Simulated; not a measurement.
An input meant for [B(OMe)H3]- (CH6BO⁻) (charge -1, singlet; scaled by 1.05).

```yaml
crystal:
  periodic: [false, false, false]
  atoms:
    - {symbol: B, position_ang: [-0.410144, 0.654943, -1.011105]}
    - {symbol: O, position_ang: [-0.378777, 0.594926, 0.570005]}
    - {symbol: C, position_ang: [0.346639, -0.555057, 1.085221]}
    - {symbol: H, position_ang: [-0.114870, -1.575815, 0.730460]}
    - {symbol: H, position_ang: [0.335670, -0.547276, 2.251347]}
    - {symbol: H, position_ang: [1.469310, -0.572810, 0.738669]}
    - {symbol: H, position_ang: [0.816932, 0.712816, -1.494984]}
    - {symbol: H, position_ang: [-1.077740, 1.714543, -1.367194]}
    - {symbol: H, position_ang: [-0.987041, -0.426269, -1.502418]}
basis:
  gaussian: {orbitals: 6-31G}
total_charge: -1
hamiltonian: {xc: {name: HF}}
correlation: {method: mp2, frozen_orbitals: {B: 0}}
scf: {omitted_lower_state_checks: [starts]}
output: {forces: true}
```

```sh
$ dft run in.yaml --threads 4 --pin off --events-out ev --progress --plain --max-ram 3916MiB
```

(1) Predict how the program answers.

Results:

(1) The input was rejected before any iteration. Frozen orbitals are typed for one element alone, and the program wants a count for each (the count typed has to fit that element's core, too).
```
Functional definition: HF
  name "HF"
  cite "Fock, Z. Phys. 61, 126 (1930) doi:10.1007/BF01340294"
  parent pbe
  exchange = exact_x
  correlation = 0
these checks for a lower state are left out or cut short: starts
Error: "frozen_orbitals" has no count for O
```

The run behind this (9 atoms in its input) lasted 0.05 s of wall time on 4 threads of AMD EPYC 7571. The host was shared, and the program was a development build.
